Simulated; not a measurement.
# How well does each level of theory give the work function of the (110) face of fcc Rh?

Reference value: 4.86 ± 0.2 eV (measured, temperature not stated, our sources range from 4.80 to 4.86; as tabulated in Patra et al. (2017), arXiv:1702.08515).

| level (code) | value (eV) | difference (eV) |
|---|---|---|
| LDA | 4.96 | +0.100 |
| PBE | 4.57 | -0.29 |
| PBEsol | 4.68 | -0.18 |
| r²SCAN | 4.51 | -0.35 |
| HSE06 | 4.54 | -0.32 |

Once the reference is moved by up to 0.21 eV (a margin picked here for doubts on the reference and the settings, and for temperature and zero-point motion) and values within 0.033 eV count as equal, the nearest can be LDA (+0.100 eV) or PBEsol (-0.18 eV). Within the reference's own bar: LDA, PBEsol.

Computed faces are unreconstructed. HSE06: exact exchange on metals is sensitive to the k mesh and can open a false gap. Values are at the level's own relaxed cell; HSE06 at the r²SCAN cell. The HSE06 slab has 8 atomic layers and the others 12, so its small differences from PBE and r²SCAN may come partly from slab thickness. The program's density-functional and Hartree–Fock values are scalar-relativistic unless marked +SOC, with PAW data made under PBE.

Differences are worked out from the printed values.

The program is a code for electronic structure.
